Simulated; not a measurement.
With DFT-PBE with PAW potentials, Co2Si in the orthorhombic phase (Pnma; Co on 4c, Co on 4c, Si on 4c) relaxes to a = 4.881 Å, b = 3.712 Å, c = 7.040 Å. Its formation energy from the elements is -0.44 eV/atom, with no fitted shifts.

Electronic character: metallic (no gap). The magnetic state found is ferromagnetic. The net moment is 0.19 μB per atom.

Measured, for comparison: ΔH_f (eV/atom) -0.39 [room temperature; 298 K; as given in Amanda Wang, Ryan Kingsbury, Matthew McDermott et al., Scientific Reports (2021), doi:10.1038/s41598-021-94550-5] against -0.44. The calculation is for a static lattice.

The cell was relaxed with PBE under the symmetry of its start. The final state is ferromagnetic, the only order run, not a proven ground state. The references are the lowest solids computed at this level, not always the standard phases.

Potentials: the earlier of the program's two PAW sets.
